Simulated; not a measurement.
Formation enthalpy of some alkali halides

Method: LDA (plane waves, PAW). References are measured values at room or unstated temperature, uncorrected, so that the deviations hold thermal and zero-point effects besides the level's error.

Values in eV/atom.

| solid | reference | LDA | deviation (eV/atom) |
|---|---|---|---|
| rock-salt KF | -2.946 | -2.915 | +0.031 |
| rock-salt RbCl | -2.26 | -2.117 | +0.143 |
| rock-salt LiCl | -2.12 | -2.036 | +0.084 |
| CsCl-type CsCl | -2.295 | -2.174 | +0.121 |
| rock-salt KCl | -2.263 | -2.139 | +0.124 |
| rock-salt NaI | -1.492 | -1.272 | +0.220 |
| CsCl-type CsI | -1.795 | -1.589 | +0.206 |
| rock-salt KI | -1.699 | -1.493 | +0.206 |

Over these 8 solids the mean deviation is +0.142 eV/atom, the mean absolute deviation 0.142 eV/atom (median 0.133 eV/atom), and the worst case rock-salt NaI at +0.220 eV/atom; the value is above the reference in 8 of 8 cases. For KF this isn't certain: a second code differs by about 0.08 eV per F atom, enough to change the sign of its small deviation.

Spin–orbit coupling is left out, also for the solids with elements from indium on (CsCl-type CsCl, rock-salt NaI, CsCl-type CsI, rock-salt KI); its size isn't shown.

Differences are worked out from the printed values.

The solid named is at each level's own relaxed cell; a reference phase can be a single point on another level's cell. The program's density-functional and Hartree–Fock values are scalar-relativistic unless marked +SOC, with PAW data made under PBE.

Not in this set, of the alkali halides with a reference value in our tables and a result at some level: 4 for a doubt noted on the run at LDA (CsCl-type CsBr, rock-salt KBr, rock-salt LiBr, rock-salt RbBr); 3 for a reference of another kind, counted apart (rock-salt LiF, rock-salt NaCl, rock-salt NaF). These can be a level's worst cases. At least 2 more with a reference value are held back for tests. Layered and molecular crystals are counted apart.

References as tabulated in Friedrich et al. (2018), arXiv:1811.08952; Zhang et al. (2018), doi:10.1038/s41524-018-0065-z; NASA TM-4513; Wang et al. (2021), doi:10.1038/s41598-021-94550-5.

The program is a quantum-chemistry and plane-wave code.
